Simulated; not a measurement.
# Al₂ (singlet): wave-function methods side by side at distance Al1–Al2 = 2.381 Å, cc-pVDZ, part 2 of 2

Gaussian basis; cc-pVDZ, core rule «outside noble gas», up to 10 orbitals frozen. Earlier steps stand in the parts before.

### 11 CASSCF and MRCISD+Q, 2 electrons in 2 orbitals

File in.yaml:

```yaml
crystal:
  periodic: [false, false, false]
  atoms:
    - {symbol: Al, position_ang: [0.000000, 0.000000, 0.000000]}
    - {symbol: Al, position_ang: [0.000000, 0.000000, 2.381000]}
basis:
  gaussian: {orbitals: cc-pVDZ}
correlation: {method: fic_mrcisd_q, electrons: outside_noble_gas, active_space: {window: {electrons: 2, orbitals: 2}}}
```

On the command line:

```console
> dft run in.yaml --threads 1 --pin off --events-out ev --progress --plain --max-ram 2393MiB
```

The log of the run, cut to the lines that bear on the results:

```text
Functional definition: HF
  name "HF"
  cite "Fock, Z. Phys. 61, 126 (1930) doi:10.1007/BF01340294"
  parent pbe
[...]
364 factors; integrals over basis functions are off by at most 9.0e-4 eV
[...]
mean field -13162.70003486 eV, -483.7203042825 hartree, gradient 1.3e-6 eV, S^2 0.000000; 10 other end points of the search recorded, 0 dependent functions left out; unrestricted orbitals would lower it
reference -13162.63562890 eV, -483.7179374072 hartree; 13, 13 occupied and 23, 23 virtual orbitals, 364 factors
state -13163.25532836 eV, -483.7407109423 hartree
contracted CI cycle   1: correlation 0.00000000 eV, 0.0000000000 hartree, residual 8.48e0 eV
contracted CI cycle   2: correlation -2.67865775 eV, -0.0984388566 hartree, residual 2.00e0 eV
contracted CI cycle   3: correlation -2.84130279 eV, -0.1044159516 hartree, residual 7.39e-1 eV
[...]
contracted CI cycle   2: correlation -2.78678122 eV, -0.1024123210 hartree, residual 1.93e0 eV
contracted CI cycle   3: correlation -2.93434032 eV, -0.1078350178 hartree, residual 6.09e-1 eV
contracted CI cycle   4: correlation -2.95002836 eV, -0.1084115426 hartree, residual 2.00e-1 eV
contracted CI cycle   5: correlation -2.95167780 eV, -0.1084721584 hartree, residual 6.34e-2 eV
contracted CI cycle   6: correlation -2.95185665 eV, -0.1084787311 hartree, residual 2.21e-2 eV
contracted CI cycle   7: correlation -2.95187883 eV, -0.1084795463 hartree, residual 7.77e-3 eV
contracted CI cycle   8: correlation -2.95188146 eV, -0.1084796429 hartree, residual 2.83e-3 eV
contracted CI cycle   9: correlation -2.95188180 eV, -0.1084796553 hartree, residual 8.35e-4 eV
state -13163.07026780 eV, -483.7339100923 hartree; corrected -13166.42161844 eV, -483.8570699564 hartree
state -13163.25532836 eV, -483.7407109423 hartree; corrected -13166.57925155 eV, -483.8628628667 hartree
Total energy: -13166.57925155 eV, -483.8628628667 hartree
```

Wall time 2.2 s (1 thread of Arm Neoverse V1, shared host).

From the report: 2 determinants; active occupations 1.82, 0.18.

### 12 CASSCF and NEVPT2, 2 electrons in 2 orbitals

File in.yaml:

```yaml
crystal:
  periodic: [false, false, false]
  atoms:
    - {symbol: Al, position_ang: [0.000000, 0.000000, 0.000000]}
    - {symbol: Al, position_ang: [0.000000, 0.000000, 2.381000]}
basis:
  gaussian: {orbitals: cc-pVDZ}
correlation: {method: sc_nevpt2, electrons: outside_noble_gas, active_space: {window: {electrons: 2, orbitals: 2}}}
```

The command is unchanged.

The log of the run, cut to the lines that bear on the results:

```text
Functional definition: HF
  name "HF"
  cite "Fock, Z. Phys. 61, 126 (1930) doi:10.1007/BF01340294"
  parent pbe
[...]
364 factors; integrals over basis functions are off by at most 9.0e-4 eV
[...]
mean field -13162.70003486 eV, -483.7203042825 hartree, gradient 1.3e-6 eV, S^2 0.000000; 10 other end points of the search recorded, 0 dependent functions left out; unrestricted orbitals would lower it
reference -13162.63562890 eV, -483.7179374072 hartree; 13, 13 occupied and 23, 23 virtual orbitals, 364 factors
state -13163.25532836 eV, -483.7407109423 hartree
state -13163.25532836 eV, -483.7407109423 hartree; corrected -13165.55496591 eV, -483.8252210636 hartree
state -13163.07026780 eV, -483.7339100923 hartree
state -13163.07026780 eV, -483.7339100923 hartree; corrected -13165.56400343 eV, -483.8255531864 hartree
state -13163.07026780 eV, -483.7339100923 hartree; corrected -13165.56400343 eV, -483.8255531864 hartree
the orbitals are reached from a further start. From the first start the search ends at -13163.25531867 eV, -483.7407105863 hartree
WARN: the results are in doubt because another end's mean lies 0.185 eV lower, and its corrected mean 0.009 eV higher
Total energy: -13165.56400343 eV, -483.8255531864 hartree
In doubt: another end's mean lies 0.185 eV lower, and its corrected mean 0.009 eV higher
```

Wall time 1.9 s (1 thread of Arm Neoverse V1, shared host).

From the report: 2 determinants; active occupations 1.00, 1.00. Mind the lines of doubt at the end of the log.

### 13 CASSCF and MRCISD+Q, 6 electrons in 8 orbitals

File in.yaml:

```yaml
crystal:
  periodic: [false, false, false]
  atoms:
    - {symbol: Al, position_ang: [0.000000, 0.000000, 0.000000]}
    - {symbol: Al, position_ang: [0.000000, 0.000000, 2.381000]}
basis:
  gaussian: {orbitals: cc-pVDZ}
correlation: {method: fic_mrcisd_q, electrons: outside_noble_gas, active_space: {window: {electrons: 6, orbitals: 8}, shells: [{species: Al, l: s, shell: 3}, {species: Al, l: p, shell: 3}]}}
```

Launched as before.

The log of the run, cut to the lines that bear on the results:

```text
Functional definition: HF
  name "HF"
  cite "Fock, Z. Phys. 61, 126 (1930) doi:10.1007/BF01340294"
  parent pbe
[...]
660 factors; integrals over basis functions are off by at most 1.2e-7 eV
[...]
mean field -13162.70004004 eV, -483.7203044729 hartree, gradient 2.6e-6 eV, S^2 0.000000; 11 other end points of the search recorded, 0 dependent functions left out; unrestricted orbitals would lower it
reference -13162.70004004 eV, -483.7203044729 hartree; 13, 13 occupied and 23, 23 virtual orbitals, 660 factors
state -13164.87117579 eV, -483.8000922399 hartree
contracted CI cycle   1: correlation 0.00000000 eV, 0.0000000000 hartree, residual 6.68e0 eV
contracted CI cycle   2: correlation -1.62267599 eV, -0.0596322429 hartree, residual 1.68e0 eV
contracted CI cycle   3: correlation -1.70334715 eV, -0.0625968534 hartree, residual 3.52e-1 eV
[...]
contracted CI cycle   8: correlation -1.70711082 eV, -0.0627351655 hartree, residual 3.75e-4 eV
contracted CI cycle   1: correlation 0.00000000 eV, 0.0000000000 hartree, residual 6.68e0 eV
contracted CI cycle   2: correlation -1.62267599 eV, -0.0596322429 hartree, residual 1.68e0 eV
contracted CI cycle   3: correlation -1.70334715 eV, -0.0625968534 hartree, residual 3.52e-1 eV
contracted CI cycle   4: correlation -1.70690245 eV, -0.0627275081 hartree, residual 8.08e-2 eV
contracted CI cycle   5: correlation -1.70709571 eV, -0.0627346103 hartree, residual 2.22e-2 eV
contracted CI cycle   6: correlation -1.70710974 eV, -0.0627351258 hartree, residual 5.96e-3 eV
contracted CI cycle   7: correlation -1.70711075 eV, -0.0627351630 hartree, residual 1.54e-3 eV
contracted CI cycle   8: correlation -1.70711082 eV, -0.0627351655 hartree, residual 3.75e-4 eV
state -13164.87117579 eV, -483.8000922399 hartree; corrected -13166.69807646 eV, -483.8672296013 hartree
Total energy: -13166.69807646 eV, -483.8672296013 hartree
Checks for a lower state left out: starts, orbital_swaps
```

Run time: 4.2 s. Hardware: 1 thread of Arm Neoverse V1, shared host.

From the report: 388 determinants; active occupations 1.96, 1.83, 0.96, 0.96, 0.14, 0.06, 0.06, 0.01.

### 14 CASSCF and NEVPT2, 6 electrons in 8 orbitals

File in.yaml:

```yaml
crystal:
  periodic: [false, false, false]
  atoms:
    - {symbol: Al, position_ang: [0.000000, 0.000000, 0.000000]}
    - {symbol: Al, position_ang: [0.000000, 0.000000, 2.381000]}
basis:
  gaussian: {orbitals: cc-pVDZ}
correlation: {method: sc_nevpt2, electrons: outside_noble_gas, active_space: {window: {electrons: 6, orbitals: 8}, shells: [{species: Al, l: s, shell: 3}, {species: Al, l: p, shell: 3}]}}
```

Same command.

The log of the run, cut to the lines that bear on the results:

```text
Functional definition: HF
  name "HF"
  cite "Fock, Z. Phys. 61, 126 (1930) doi:10.1007/BF01340294"
  parent pbe
[...]
660 factors; integrals over basis functions are off by at most 1.2e-7 eV
[...]
mean field -13162.70004004 eV, -483.7203044729 hartree, gradient 2.6e-6 eV, S^2 0.000000; 11 other end points of the search recorded, 0 dependent functions left out; unrestricted orbitals would lower it
reference -13162.70004004 eV, -483.7203044729 hartree; 13, 13 occupied and 23, 23 virtual orbitals, 660 factors
state -13164.87117579 eV, -483.8000922399 hartree
state -13164.87117579 eV, -483.8000922399 hartree; corrected -13166.20918293 eV, -483.8492630955 hartree
Total energy: -13166.20918293 eV, -483.8492630955 hartree
Checks for a lower state left out: starts, orbital_swaps
```

It took 2.7 s on 1 thread of Arm Neoverse V1, shared host.

From the report: 388 determinants; active occupations 1.96, 1.83, 0.96, 0.96, 0.14, 0.06, 0.06, 0.01.

### 15 Full CI

File in.yaml:

```yaml
crystal:
  periodic: [false, false, false]
  atoms:
    - {symbol: Al, position_ang: [0.000000, 0.000000, 0.000000]}
    - {symbol: Al, position_ang: [0.000000, 0.000000, 2.381000]}
basis:
  gaussian: {orbitals: cc-pVDZ}
correlation: {method: fci, electrons: outside_noble_gas}
```

Launched as before.

The log of the run, cut to the lines that bear on the results:

```text
Functional definition: HF
  name "HF"
  cite "Fock, Z. Phys. 61, 126 (1930) doi:10.1007/BF01340294"
  parent pbe
[...]
660 factors; integrals over basis functions are off by at most 1.2e-7 eV
[...]
mean field -13162.70004004 eV, -483.7203044729 hartree, gradient 2.6e-6 eV, S^2 0.000000; 11 other end points of the search recorded, 0 dependent functions left out; unrestricted orbitals would lower it
[...]
determinant -13162.63563686 eV, -483.7179376999 hartree, with singles and doubles -13166.26191328 eV, -483.8512009000 hartree
determinant -13162.47650030 eV, -483.7120895391 hartree, with singles and doubles -13165.76867084 eV, -483.8330745750 hartree
determinant -13162.63563686 eV, -483.7179376999 hartree, with singles and doubles -13166.26459430 eV, -483.8512994259 hartree
determinant -13162.47650030 eV, -483.7120895391 hartree, with singles and doubles -13165.80253466 eV, -483.8343190474 hartree
unrestricted determinant -13163.78604409 eV, -483.7602143857 hartree, S^2 1.2431
10 core orbitals not correlated: weight in the atoms' cores, before any rotation towards them, 1.000 or more for the frozen orbitals, at most 0.000 for the correlated occupied ones
reference -13162.63563686 eV, -483.7179376999 hartree; 3, 3 occupied and 23, 23 virtual orbitals, 660 factors
state -13166.66246933 eV, -483.8659210633 hartree
Total energy: -13166.66246933 eV, -483.8659210633 hartree
```

It took 10 s on 1 thread of Arm Neoverse V1, shared host.

From the report: 845,472 determinants, symmetry Ag.

### 16 Natural occupations

Natural occupations of the FCI state about the gap (report; correlated orbitals 1 to 10): 1.917, 1.810, 0.950, 0.932, 0.133, 0.074, 0.073, 0.017, 0.015, 0.011. The count of effectively unpaired electrons, Σ n²(2 − n)², is 2.24; a single determinant of this spin has 0.

### 17 The ladder

The yardstick is full CI for this spin, exact in this basis with these frozen cores. Rows without a time come out of other runs: HF, MP2 and CCSD of CCSD(T), CCSDT of CCSDT(Q), CASSCF and MRCISD of the multireference runs.

Differences are taken before rounding.

```csv
method,energy from the lowest RHF (kcal/mol),from FCI (kcal/mol),time
RHF,0.00,+91.38,
RMP2,-63.22,+28.15,
CISD,-73.12,+18.25,0.9 s
RCCSD,-82.20,+9.18,
RCCSD(T),-87.35,+4.03,2.5 s
BCCD(T),-87.33,+4.05,2.9 s
RCCSDT,-89.15,+2.23,
CISDTQ,-89.71,+1.66,3 s
RCCSDT(Q),-90.68,+0.69,4.8 s
RCCSDTQ,-91.29,+0.09,20 s
CASSCF valence,-50.07,+41.31,
NEVPT2 valence,-80.92,+10.45,2.7 s
MRCISD valence,-89.43,+1.94,
MRCISD+Q valence,-92.20,-0.82,4.2 s
FCI,-91.38,0,10 s
```

Among the levels timed on like hardware and quicker than the yardstick, those that no quicker one beats, quickest first: CISD (0.9 s, +18.25 kcal/mol); RCCSD(T) (2.5 s, +4.03 kcal/mol); CISDTQ (3 s, +1.66 kcal/mol); MRCISD+Q valence (4.2 s, -0.82 kcal/mol); RCCSDT(Q) (4.8 s, +0.69 kcal/mol).

Not comparable, so not listed: CASSCF and NEVPT2, 2 electrons in 2 orbitals (they don't share determinant, frozen orbitals or solution with the rows shown, or repeat one).

Left out of the table: CASSCF pair, MRCISD pair, MRCISD+Q pair (the active space lost an orbital or holds another state than full CI finds).

Left out of the table: UHF, UMP2, UCCSD, UCCSD(T), UCCSDT, UCCSDT(Q) (another determinant or state than the rows shown).

The program flags RCCSDT(Q), RCCSDTQ as in doubt (see the logs), so those rows may rest on another solution; read them beside their warnings.

### 18 Results

This closing draws on all 2 parts.

| quantity | value |
| --- | --- |
| FCI below the RHF energy | -3.9624 eV |
| RMP2 from FCI | +28.15 kcal/mol |
| RCCSD from FCI | +9.18 kcal/mol |
| RCCSD(T) from FCI | +4.03 kcal/mol |
| RCCSDT(Q) from FCI | +0.69 kcal/mol |
| NEVPT2 valence from FCI | +10.45 kcal/mol |
| MRCISD+Q valence from FCI | -0.82 kcal/mol |
| levels within 1 kcal/mol (43 meV) | RCCSDT(Q), RCCSDTQ, MRCISD+Q valence |
| T1 diagnostic | 0.025 |
| effectively unpaired electrons | 2.24 |

RCCSD(T) lands +4.03 kcal/mol from the yardstick (4.4 % of the correlation energy). MRCISD+Q valence falls below full CI: the +Q correction isn't variational, and the cores differ from full CI's. With 2.2 effectively unpaired electrons against 0 the state is strongly multireference. Of the multireference levels listed MRCISD+Q valence comes nearest in total energy (-0.82 kcal/mol), which doesn't show that its space is the better one. Coupled cluster took another determinant than the lowest Hartree-Fock one. These misses are within one basis, not against nature.

RCCSDT(Q) reaches 0.69 kcal/mol from the reference in 4.8 s, where FCI took 10 s; the quickest level in the cost chart, CISD, takes 0.9 s and misses by 18.25 kcal/mol.
